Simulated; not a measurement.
C$_{2}$H$_{6}$ClO (charge -1), singlet: a pair in one relaxed arrangement.

Input (in.yaml):

```yaml
crystal:
  periodic: [false, false, false]
  atoms:
    - {symbol: Cl, position_ang: [1.380903, 1.413387, -2.418990]}
    - {symbol: C, position_ang: [-0.282400, -1.138365, -0.338060]}
    - {symbol: O, position_ang: [-0.937454, -0.276091, 0.562683]}
    - {symbol: C, position_ang: [-0.115136, 0.816600, 0.899919]}
    - {symbol: H, position_ang: [0.118353, -0.587605, -1.199760]}
    - {symbol: H, position_ang: [-1.013068, -1.882033, -0.666507]}
    - {symbol: H, position_ang: [0.553271, -1.661220, 0.155924]}
    - {symbol: H, position_ang: [0.280824, 1.311433, 0.002803]}
    - {symbol: H, position_ang: [-0.722566, 1.513196, 1.483508]}
    - {symbol: H, position_ang: [0.737375, 0.490497, 1.518480]}
basis:
  gaussian: {orbitals: "def2-TZVPPD.json"}
total_charge: -1
hamiltonian: {xc: {name: wB97M-V}}
```

The basis file named in the input lies beside it (Basis Set Exchange, JSON).

Run by:

```bash
dft run in.yaml --threads 4 --pin off --events-out ev --progress --plain --max-ram 9574MiB
```

Output of the program:

```
Functional definition: wB97M-V
  name "wB97M-V"
  cite "Mardirossian & Head-Gordon, J. Chem. Phys. 144, 214110 (2016) doi:10.1063/1.4952647"
  cite "Becke, J. Chem. Phys. 107, 8554 (1997) doi:10.1063/1.475007"
  cite "Vydrov & Van Voorhis, J. Chem. Phys. 133, 244103 (2010) doi:10.1063/1.3521275"
  # Of w^i u^j: cxij and so on, Table III.
  parameter omega = 0.3/bohr
  parameter cx = 0.15
  parameter cx01 = 1.007
  parameter cx10 = 0.259
  parameter css00 = 0.443
  parameter css04 = -1.437
  parameter css10 = -4.535
  parameter css20 = -3.390
  parameter css43 = 4.278
  parameter cos00 = 1.000
  parameter cos10 = 1.358
  parameter cos20 = 2.924
  parameter cos21 = -8.812
  parameter cos60 = -1.390
  parameter cos61 = 9.142
  parameter b = 6.0
  parameter c = 0.01
  gx(w, u) = 1 - cx + cx01*u + cx10*w
  gss(w, u) = css00 + css04*u^4 + css10*w + css20*w^2 + css43*w^4*u^3
  gos(w, u) = cos00 + cos10*w + (cos20 + cos21*u)*w^2 + (cos60 + cos61*u)*w^6
  exchange = spin_sum(e_x_unif_sr(omega)*gx(b97_w, b97_u_x)) + cx*exact_x_sr(omega) + exact_x_lr(omega)
  correlation = spin_sum(e_c_pw_mod_same_spin*gss(b97_w, b97_u_same))
      + integral(e_c_pw_mod_opposite_spin*gos(b97_w_opposite, b97_u_opposite)) + vv10(b, c)
1213 factors; their error is unknown
359 factors; integrals over basis functions are off by at most 3.5e-5 eV
mean field evaluation 1: about -16741.4323 eV, gradient 2.1e1 eV
mean field evaluation 2: about -16742.4244 eV, gradient 1.2e1 eV
mean field evaluation 4: about -16742.6985 eV, gradient 8.8e-1 eV
mean field evaluation 8: about -16742.6987 eV, gradient 6.2e-1 eV
mean field evaluation 16: about -16742.6991 eV, gradient 5.1e-5 eV
mean field -16742.69909933 eV, -615.2828432914 hartree, gradient 5.1e-5 eV, S^2 0.000000; 0 other end points of the search recorded, 0 dependent functions left out
reference -16742.69916467 eV, -615.2828456926 hartree; 22, 22 occupied and 245, 245 virtual orbitals, 1213 factors
Total energy: -16742.69916467 eV, -615.2828456926 hartree
```

Time: 8.5 s of wall clock on 4 CPU threads of an Arm Neoverse V1; the host was shared. Peak host memory: 0.7 GiB.
